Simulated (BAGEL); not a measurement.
**B3LYP/6-31G(d) (density fitting with cc-pvqz-jkfit, spherical functions) run of C3H9N (trimethylamine)**

Aim: the energy change on altering one bond length of C3H9N (trimethylamine) at B3LYP/6-31G* (density fitting with cc-pvqz-jkfit, spherical functions), from 2 runs. 

Program for the calculation: BAGEL 1.2.2.

**Measured values to compare with.**

From NIST CCCBDB, for the gas: dipole moment 0.61 D.

The runs below are set against these values where they give the same quantity.

### Step 1. The structure to begin with

The species is C3H9N (13 atoms), meant as a singlet with charge 0. As SMILES, `CN(C)C`. The shape is that of a PBE0-D4/def2-TZVP optimisation.

Bond lengths: C1–N2 1.442 Å, N2–C3 1.442 Å, N2–C4 1.442 Å, C1–H5 1.092 Å, C1–H6 1.093 Å, C1–H7 1.107 Å, C3–H8 1.092 Å, C3–H9 1.107 Å, C3–H10 1.093 Å, C4–H11 1.093 Å, C4–H12 1.092 Å, C4–H13 1.107 Å. Some angles: C1–N2–C3 111.4°, C1–N2–C4 111.4°, C3–N2–C4 111.4°, N2–C1–H5 109.9°, N2–C1–H6 109.9°, N2–C1–H7 112.8°, N2–C3–H8 109.9°, N2–C3–H9 112.8°, N2–C3–H10 109.9°, N2–C4–H11 109.9°.

### Step 2. A single-point energy at B3LYP/6-31G(d) (density fitting with cc-pvqz-jkfit, spherical functions)

The input, dft.json:

```json
{ "bagel" : [

{
  "title" : "molecule",
  "basis" : "6-31gs.json",
  "df_basis" : "cc-pvqz-jkfit",
  "angstrom" : "true",
  "geometry" : [
    { "atom" : "C", "xyz" : [      -0.522820,       1.005090,      -0.781840 ] },
    { "atom" : "N", "xyz" : [      -0.423100,      -0.035750,       0.211080 ] },
    { "atom" : "C", "xyz" : [       0.540710,       0.298330,       1.230230 ] },
    { "atom" : "C", "xyz" : [      -0.132100,      -1.313070,      -0.391410 ] },
    { "atom" : "H", "xyz" : [      -1.297590,       0.752880,      -1.509620 ] },
    { "atom" : "H", "xyz" : [      -0.798390,       1.949050,      -0.305860 ] },
    { "atom" : "H", "xyz" : [       0.423440,       1.164740,      -1.332900 ] },
    { "atom" : "H", "xyz" : [       0.266300,       1.241860,       1.707720 ] },
    { "atom" : "H", "xyz" : [       1.567650,       0.404010,       0.831750 ] },
    { "atom" : "H", "xyz" : [       0.555960,      -0.478890,       1.997860 ] },
    { "atom" : "H", "xyz" : [      -0.906730,      -1.567240,      -1.118670 ] },
    { "atom" : "H", "xyz" : [      -0.117020,      -2.091720,       0.374760 ] },
    { "atom" : "H", "xyz" : [       0.843690,      -1.329290,      -0.913080 ] }
  ]
},

{
  "title" : "ks",
  "xc_func" : "b3lyp"
},

{
  "title" : "print",
  "file" : "orbitals.molden",
  "orbitals" : "true"
}

]}
```

The basis set 6-31G* is read from a file made from the Basis Set Exchange's data (not shown).

Command:

```
$ BAGEL_NUM_THREADS=1 BAGEL dft.json > dft.out
```

Standard output:

```text
* using 1 threads per process

  ===============================================================
  ===============================================================

  *** Geometry ***

  { "atom" : "C", "xyz" : [     -0.987987,      1.899345,     -1.477463 ] },
  { "atom" : "N", "xyz" : [     -0.799543,     -0.067558,      0.398883 ] },
  { "atom" : "C", "xyz" : [      1.021794,      0.563762,      2.324798 ] },
  { "atom" : "C", "xyz" : [     -0.249633,     -2.481343,     -0.739658 ] },
  { "atom" : "H", "xyz" : [     -2.452090,      1.422737,     -2.852768 ] },
  { "atom" : "H", "xyz" : [     -1.508738,      3.683171,     -0.577992 ] },
  { "atom" : "H", "xyz" : [      0.800186,      2.201040,     -2.518816 ] },
  { "atom" : "H", "xyz" : [      0.503234,      2.346775,      3.227123 ] },
  { "atom" : "H", "xyz" : [      2.962429,      0.763468,      1.571780 ] },
  { "atom" : "H", "xyz" : [      1.050612,     -0.904971,      3.775408 ] },
  { "atom" : "H", "xyz" : [     -1.713471,     -2.961654,     -2.113980 ] },
  { "atom" : "H", "xyz" : [     -0.221136,     -3.952778,      0.708194 ] },
  { "atom" : "H", "xyz" : [      1.594343,     -2.511994,     -1.725471 ] },

  Number of auxiliary basis functions:      883

  Since a DF basis is specified, we compute 2- and 3-index integrals:
    o Being stored without compression. Storage requirement is 0.039 GB

  Number of basis functions:       74
  Number of electrons      :       34

    * METHOD: MOLECULE                             0.76

  *** Kohn-Sham DFT ***

    * Removing 25975 points whose weight is below 1.00e-10
    * Grid points: 167803

  === Nuclear Repulsion ===
   139.2860301424

       - DIIS with orbital gradients will be used.

  === KS iteration (b3lyp / 6-31gs.json) ===
      0       -139.46041367          0.20211174           0.44
      1       -148.54939035          0.12084876           0.41
      2       -139.68969378          0.27715319           0.41
      3       -160.99572191          0.19522001           0.43
      4       -163.95193443          0.18154204           0.41
      5       -164.82873256          0.17223495           0.42
      6       -168.11186573          0.14084241           0.40
      7       -165.90256104          0.11643051           0.40
      8       -174.43786214          0.00872668           0.40
      9       -174.46123617          0.00485756           0.40
     10       -174.47084366          0.00039466           0.41
     11       -174.47087630          0.00023180           0.42
     12       -174.47089587          0.00002837           0.40
     13       -174.47089609          0.00001406           0.41
     14       -174.47089617          0.00000200           0.41
     15       -174.47089617          0.00000108           0.42
     16       -174.47089617          0.00000009           0.43
     17       -174.47089617          0.00000002           0.41
     18       -174.47089617          0.00000000           0.42
    * SCF iteration converged.

    * Permanent dipole moment:
           (   -0.187814,    -0.015851,     0.093684) a.u.

    * METHOD: KS                                   8.84

    * METHOD: PRINT                                0.01

  ===============================================================
```

It took 9.9 s on 1 thread of Arm Neoverse V2, shared host; peak memory 0.57 GiB.

### Step 3. The distorted shape, same level

The input, calc.json:

```json
{ "bagel" : [

{
  "title" : "molecule",
  "basis" : "6-31gs.json",
  "df_basis" : "cc-pvqz-jkfit",
  "angstrom" : true,
  "geometry" : [
    { "atom" : "C", "xyz" : [   -0.481651,    0.863534,   -0.853477 ] },
    { "atom" : "N", "xyz" : [   -0.381931,   -0.177306,    0.139443 ] },
    { "atom" : "C", "xyz" : [    0.581879,    0.156774,    1.158593 ] },
    { "atom" : "C", "xyz" : [   -0.090931,   -1.454626,   -0.463047 ] },
    { "atom" : "H", "xyz" : [   -1.256421,    0.611324,   -1.581257 ] },
    { "atom" : "H", "xyz" : [   -0.757221,    1.807494,   -0.377497 ] },
    { "atom" : "H", "xyz" : [    0.464609,    1.023184,   -1.404537 ] },
    { "atom" : "H", "xyz" : [    0.266300,    1.241860,    1.707720 ] },
    { "atom" : "H", "xyz" : [    1.608819,    0.262454,    0.760113 ] },
    { "atom" : "H", "xyz" : [    0.597129,   -0.620446,    1.926223 ] },
    { "atom" : "H", "xyz" : [   -0.865561,   -1.708796,   -1.190307 ] },
    { "atom" : "H", "xyz" : [   -0.075851,   -2.233276,    0.303123 ] },
    { "atom" : "H", "xyz" : [    0.884859,   -1.470846,   -0.984717 ] }
  ]
},
{
  "title" : "ks",
  "xc_func" : "b3lyp"
},
{
  "title" : "print",
  "file" : "orbitals.molden",
  "orbitals" : true
}

]}
```

The basis set 6-31G* is read from a file made from the Basis Set Exchange's data (not shown).

Command:

```
$ BAGEL_NUM_THREADS=1 BAGEL calc.json > calc.out
```

Standard output:

```text
* using 1 threads per process

  ===============================================================
  ===============================================================

  *** Geometry ***

  { "atom" : "C", "xyz" : [     -0.910188,      1.631843,     -1.612838 ] },
  { "atom" : "N", "xyz" : [     -0.721745,     -0.335060,      0.263509 ] },
  { "atom" : "C", "xyz" : [      1.099592,      0.296260,      2.189423 ] },
  { "atom" : "C", "xyz" : [     -0.171835,     -2.748845,     -0.875032 ] },
  { "atom" : "H", "xyz" : [     -2.374292,      1.155235,     -2.988143 ] },
  { "atom" : "H", "xyz" : [     -1.430940,      3.415669,     -0.713366 ] },
  { "atom" : "H", "xyz" : [      0.877984,      1.933538,     -2.654190 ] },
  { "atom" : "H", "xyz" : [      0.503234,      2.346775,      3.227123 ] },
  { "atom" : "H", "xyz" : [      3.040227,      0.495966,      1.436405 ] },
  { "atom" : "H", "xyz" : [      1.128410,     -1.172473,      3.640034 ] },
  { "atom" : "H", "xyz" : [     -1.635673,     -3.229156,     -2.249354 ] },
  { "atom" : "H", "xyz" : [     -0.143338,     -4.220280,      0.572819 ] },
  { "atom" : "H", "xyz" : [      1.672141,     -2.779496,     -1.860845 ] },

  Number of auxiliary basis functions:      883

  Since a DF basis is specified, we compute 2- and 3-index integrals:
    o Being stored without compression. Storage requirement is 0.039 GB

  Number of basis functions:       74
  Number of electrons      :       34

    * METHOD: MOLECULE                             0.77

  *** Kohn-Sham DFT ***

    * Removing 25750 points whose weight is below 1.00e-10
    * Grid points: 168028

  === Nuclear Repulsion ===
   138.6657306906

       - DIIS with orbital gradients will be used.

  === KS iteration (b3lyp / 6-31gs.json) ===
      0       -139.33508012          0.20182059           0.45
      1       -148.24375987          0.11981832           0.42
      2       -139.14512204          0.27707719           0.41
      3       -160.06624487          0.19700024           0.42
      4       -163.35135307          0.18391976           0.42
      5       -163.72971376          0.17900114           0.42
      6       -165.04495441          0.16978747           0.43
      7       -161.40942029          0.13004710           0.42
      8       -172.69299054          0.07078552           0.42
      9       -174.13512368          0.02837262           0.43
     10       -174.37090492          0.01606722           0.44
     11       -174.45791645          0.00189606           0.43
     12       -174.45924501          0.00054224           0.43
     13       -174.45937203          0.00008361           0.42
     14       -174.45937434          0.00002714           0.42
     15       -174.45937457          0.00001216           0.42
     16       -174.45937462          0.00000130           0.42
     17       -174.45937462          0.00000096           0.42
     18       -174.45937462          0.00000018           0.43
     19       -174.45937462          0.00000006           0.43
     20       -174.45937462          0.00000002           0.42
     21       -174.45937462          0.00000000           0.42
    * SCF iteration converged.

    * Permanent dipole moment:
           (   -0.196211,     0.040817,     0.136831) a.u.

    * METHOD: KS                                  10.33

    * METHOD: PRINT                                0.01

  ===============================================================
```

Wall time 11 s (1 thread of Arm Neoverse V2, shared host); peak memory 0.57 GiB.

### Step 4. What came out

At B3LYP/6-31G* (density fitting with cc-pvqz-jkfit, spherical functions):

```
                                                         quantity          value
                                        first shape: total energy  -174.47090 Eh
                                       first shape: dipole moment         0.53 D
                                         first shape: HOMO energy       -5.64 eV
                                         first shape: LUMO energy        2.31 eV
                                       first shape: HOMO–LUMO gap        7.95 eV
                                    distorted shape: total energy  -174.45937 Eh
                                   distorted shape: dipole moment         0.62 D
                                     distorted shape: HOMO energy       -5.68 eV
                                     distorted shape: LUMO energy        2.08 eV
                                   distorted shape: HOMO–LUMO gap        7.76 eV
energy change with the C3–H8 bond stretched from 1.092 to 1.256 Å       0.314 eV
```

In words: With the C3–H8 bond stretched from 1.092 to 1.256 Å the energy rises by 0.31 eV (7.2 kcal/mol). The first shape isn't relaxed at this level, so the change isn't measured from a minimum. The measured dipole moment is 0.61 D (NIST CCCBDB); the computed value is 0.08 D (12 %) too low.
